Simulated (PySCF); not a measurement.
**`FC(F)F`: ΔSCF against reference XPS values**

Measured values to reproduce (core binding energies): C 1s of C2 299.16 eV [1]; C 1s of C2 299.16 eV [2]; C 1s of C2 299.16 eV [3]; F 1s of F1/F3/F4 694.10 eV [3]. Sources and the comparison follow the method.

Compound: CHF3.
SMILES with atom numbers: `[F:1][CH:2]([F:3])[F:4]`

The calculation used PySCF 2.14.0, delta-SCF UKS SCAN, pcX-3 on the ionised atom, pcseg-2 elsewhere, spin-free X2C. Each binding energy is the total energy of the core-ionised species, with the hole localised on one atom, minus that of the ground state; both are solved self-consistently, so orbital relaxation is included.

```
    atom              environment  level  this calculation (eV)  reference (eV)  difference (eV)  source
      C2               CF3 carbon   C 1s                 298.95          299.16            -0.21     [1]
      C2               CF3 carbon   C 1s                 298.95          299.16            -0.21     [2]
      C2               CF3 carbon   C 1s                 298.95          299.16            -0.21     [3]
F1/F3/F4  fluorine of a CF3 group   F 1s                 694.46          694.10            +0.36     [3]
```

[1] measured, gas; Thomas, Saethre, Boerve, Bozek, Huttula, Kukk, J. Phys. Chem. A 2004, 108, 4983 (carbon 1s photoelectron spectroscopy of halomethanes) Note: vertical.
[2] measured, gas; Wang, Chong, Molecules 2025, 30, 2887 (The role of exchange energy in modeling core-electron binding energies of strongly polar bonds) Note: vertical.
[3] measured, gas; CORE65 (Golze, Keller, Rinke, J. Phys. Chem. Lett. 2020, 11, 1840), as tabulated in Jana, Herbert, J. Chem. Phys. 2023, 158, 094111, SI

Q: How well does this level of theory reproduce the measurements here?

A: Over the 2 different measured values (2 distinct lines) the mean signed difference is +0.07 eV, the mean unsigned one 0.29 eV and the largest 0.36 eV. The calculation is vertical and has no vibrational structure, and measured positions depend on the energy calibration.

Atoms equivalent by their bonding share one computed value, that of the first of them. Geometry: PBE0-D3(BJ)/def2-TZVP; no solvent, vibrations or thermal averaging.

The run took 17 s wall on one thread, Arm Neoverse N1 (aarch64), shared host with 64 logical CPUs at a one-minute load of 55, and the process peaked at 0.61 GiB of memory.
